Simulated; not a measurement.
# The cluster Sr₂Se: a spread of methods and bases

Aim: run the cluster Sr₂Se under a spread of inputs, and see what each costs and gives.

Computed with an electronic-structure code, Gaussian basis. Level: the settings change from run to run.

4 further runs of the same task are left out: 4 set aside as unsound or not needed. Runs told in other sessions of the task aren't counted.

## 1. The relaxed structure

The structure was relaxed beforehand with r2SCAN-D4 in a triple-zeta def2 set. Sr takes a core potential in def2 sets; no spin-orbit term is included.

3 atoms, charge 0, spin multiplicity 1.

Atoms are counted from 1 here; the program's logs count them from 0.

Bond lengths: Sr1–Se3 2.776 Å, Sr2–Se3 2.776 Å. Angles: Sr1–Se3–Sr2 83.0°.

As a file:

```
Sr   -1.4732   -1.0596   -0.7556
Sr    1.2385   -0.0688    1.5248
Se    0.2347    1.1284   -0.7693
```

## 2. HSE06/def2-TZVPD

Options: charge -1, multiplicity 2, atoms shaken by 0.08 Å, D3(BJ) with three-body dispersion.

in.yaml reads:

```yaml
crystal:
  periodic: [false, false, false]
  atoms:
    - {symbol: Sr, position_ang: [-1.513487, -1.193159, -0.740577]}
    - {symbol: Sr, position_ang: [1.325948, -0.018214, 1.432724]}
    - {symbol: Se, position_ang: [0.327750, 1.135679, -0.801357]}
basis:
  gaussian: {orbitals: def2-TZVPD}
total_charge: -1
magnetization: {spin_polarized: true, initial_magnetization: 1}
hamiltonian: {xc: {name: HSE06}, dispersion: d3bjatm}
scf: {omitted_lower_state_checks: [starts]}
output: {forces: true}
```

The run is started by

```
> dft run in.yaml --threads 4 --pin off --events-out ev --progress --plain --max-ram 3916MiB
```

What it wrote:

```text
Functional definition: HSE06
  name "HSE06"
  cite "Heyd, Scuseria & Ernzerhof, J. Chem. Phys. 118, 8207 (2003) doi:10.1063/1.1564060"
  cite "Krukau, Vydrov, Izmaylov & Scuseria, J. Chem. Phys. 125, 224106 (2006) doi:10.1063/1.2404663"
  cite "Heyd & Scuseria, J. Chem. Phys. 120, 7274 (2004) doi:10.1063/1.1668634"
  cite "Ernzerhof & Perdew, J. Chem. Phys. 109, 3313 (1998) doi:10.1063/1.476928"
  cite "Perdew, Burke & Ernzerhof, Phys. Rev. Lett. 77, 3865 (1996) doi:10.1103/PhysRevLett.77.3865"
  parent pbe
  parameter a = 0.25
  parameter omega = 0.11/bohr
  # The whole range is PBE's own exchange, as in plane waves. The composition of these papers is wPBEh.
  exchange = pbe_x - a*pbe_x_sr(omega) + a*exact_x_sr(omega)
  correlation = pbe_c
these checks for a lower state are left out or cut short: starts
1097 factors; their error is unknown
115 factors; integrals over basis functions are off by at most 1.9e-5 eV
mean field evaluation 1: about -67015.5015 eV, gradient 1.0e1 eV
mean field evaluation 2: about -67015.4743 eV, gradient 9.8e0 eV
mean field evaluation 4: about -67015.7779 eV, gradient 3.9e-1 eV
mean field evaluation 8: about -67015.7890 eV, gradient 7.9e-2 eV
mean field evaluation 16: about -67016.0827 eV, gradient 8.8e-4 eV
mean field -67016.08269694 eV, -2462.7956139803 hartree, gradient 1.9e-5 eV, S^2 0.860896; 0 other end points of the search recorded, 0 dependent functions left out
the calculation of the forces begins
reference -67016.08272952 eV, -2462.7956151776 hartree; 28, 27 occupied and 95, 96 virtual orbitals, 1097 factors
Total energy: -67016.18109648 eV, -2462.7992300964 hartree
Atom 0 at    -1.513487    -1.193159    -0.740577 Å, force     0.167564     0.357095    -0.141713 eV/Å
Atom 1 at     1.325948    -0.018214     1.432724 Å, force     0.416119    -0.213273     0.680125 eV/Å
Atom 2 at     0.327750     1.135679    -0.801357 Å, force    -0.583682    -0.143823    -0.538412 eV/Å
Dipole moment:     0.028768     0.055084    -0.018492 e Å
Checks for a lower state left out: starts
```

It took 5 s on 4 threads of Arm Neoverse V1, shared host.

Largest force 0.825 eV/Å, ⟨S²⟩ 0.861. The spin excess of 0.11 shows a contaminated determinant.

## 3. r2SCAN50/def2-mTZVPP

Set apart from the defaults: D3(BJ) with three-body dispersion, the search for lower states set to off.

in.yaml reads:

```yaml
crystal:
  periodic: [false, false, false]
  atoms:
    - {symbol: Sr, position_ang: [-1.473190, -1.059598, -0.755557]}
    - {symbol: Sr, position_ang: [1.238531, -0.068780, 1.524844]}
    - {symbol: Se, position_ang: [0.234658, 1.128377, -0.769286]}
basis:
  gaussian: {orbitals: def2-mTZVPP}
hamiltonian: {xc: {name: r2SCAN50}, dispersion: d3bjatm}
scf: {lower_state_search: off}
```

Launched as before.

What it wrote:

```text
Functional definition: r2SCAN50
  name "r2SCAN50"
  cite "Bursch, Neugebauer, Ehlert & Grimme, J. Chem. Phys. 156, 134105 (2022) doi:10.1063/5.0086040"
  cite "Furness, Kaplan, Ning, Perdew & Sun, J. Phys. Chem. Lett. 11, 8208 (2020) doi:10.1021/acs.jpclett.0c02405"
  cite "Furness, Kaplan, Ning, Perdew & Sun, J. Phys. Chem. Lett. 11, 9248 (2020) doi:10.1021/acs.jpclett.0c03077"
  parent r2scan
  parameter a = 0.5
  parameter k0 = 0.174
  parameter k1 = 0.065
  parameter a1 = 4.9479
  exchange = (1 - a)*r2scan_x(k0 = k0, k1 = k1, a1 = a1) + a*exact_x
  correlation = r2scan_c
these checks for a lower state are left out or cut short: stability, starts, cluster_reference, orbital_swaps, neighbouring_geometries, increment
926 factors; integrals over basis functions are off by at most 2.8e-4 eV
mean field evaluation 1: about -67017.0874 eV, gradient 2.9e1 eV
mean field evaluation 2: about -67011.1654 eV, gradient 5.2e1 eV
mean field evaluation 4: about -67020.5709 eV, gradient 2.0e0 eV
mean field evaluation 8: about -67020.8249 eV, gradient 4.6e-1 eV
mean field evaluation 16: about -67020.8266 eV, gradient 1.1e-3 eV
mean field -67020.82661737 eV, -2462.9699498404 hartree, gradient 9.3e-6 eV, S^2 0.000000; 0 other end points of the search recorded, 0 dependent functions left out
reference -67020.82662477 eV, -2462.9699501125 hartree; 27, 27 occupied and 75, 75 virtual orbitals, 926 factors
Total energy: -67020.86479329 eV, -2462.9713527796 hartree
Checks for a lower state left out: stability, starts, cluster_reference, orbital_swaps, neighbouring_geometries, increment
```

Run time: 2.5 s. Hardware: 4 threads of Arm Neoverse V1, shared host.

## 4. PBE/def2-TZVPP

Options: a grid of angular degree 47, finite nuclei, D3(BJ) with three-body dispersion.

in.yaml: that of step 3 with these lines changed.

```diff
@@ -7,4 +7,3 @@
 basis:
-  gaussian: {orbitals: def2-mTZVPP}
-hamiltonian: {xc: {name: r2SCAN50}, dispersion: d3bjatm}
-scf: {lower_state_search: off}
+  gaussian: {orbitals: def2-TZVPP, final_grid: {core_spheres: 20, valence_spheres: 16, degree: 47}, nuclear_model: gaussian}
+hamiltonian: {xc: {name: PBE}, dispersion: d3bjatm}
```

Same command.

What it wrote:

```text
Functional definition: PBE
  name "PBE"
  cite "Perdew, Burke & Ernzerhof, Phys. Rev. Lett. 77, 3865 (1996) doi:10.1103/PhysRevLett.77.3865"
  parent pbe
  parameter kappa = 0.804
  parameter beta = 0.06672455060314922
  exchange = pbe_x(kappa = kappa, mu = beta*pi^2/3)
  correlation = pbe_c(beta = beta)
875 factors; their error is unknown
mean field evaluation 1: about -67007.9745 eV, gradient 3.5e1 eV
mean field evaluation 2: about -66886.7130 eV, gradient 1.1e2 eV
mean field evaluation 4: about -67012.0160 eV, gradient 1.7e1 eV
mean field evaluation 8: about -67013.0820 eV, gradient 9.8e-1 eV
mean field evaluation 16: about -67013.0600 eV, gradient 1.3e-4 eV
mean field -67013.06001851 eV, -2462.6845325966 hartree, gradient 6.2e-5 eV, S^2 0.000000; 0 other end points of the search recorded, 0 dependent functions left out
reference -67013.06005540 eV, -2462.6845339526 hartree; 27, 27 occupied and 101, 101 virtual orbitals, 875 factors
Total energy: -67013.13830618 eV, -2462.6874096154 hartree
```

Wall time 2.6 s (4 threads of Arm Neoverse V1, shared host).

## 5. All runs side by side

```tsv
level	charge	multiplicity	geometry	functions	energy (eV)	time
HSE06/def2-TZVPD	-1	2	shaken	123	-67016.181	5 s
r2SCAN50/def2-mTZVPP	0	1	relaxed	102	-67020.865	2.5 s
PBE/def2-TZVPP	0	1	relaxed	128	-67013.138	2.6 s
```

## 6. Results

| quantity | value |
| --- | --- |
| runs | 3 |
| quickest | r2SCAN50/def2-mTZVPP, 2.5 s |
| slowest | HSE06/def2-TZVPD, 5 s |
| spread of total energies, same state and geometry | 7.7 eV |

In words: HSE06/def2-TZVPD took 2 times as long as r2SCAN50/def2-mTZVPP. The jobs differ in tasks and options as well as level. The totals spread over 8 eV; they can't be compared across methods or bases.
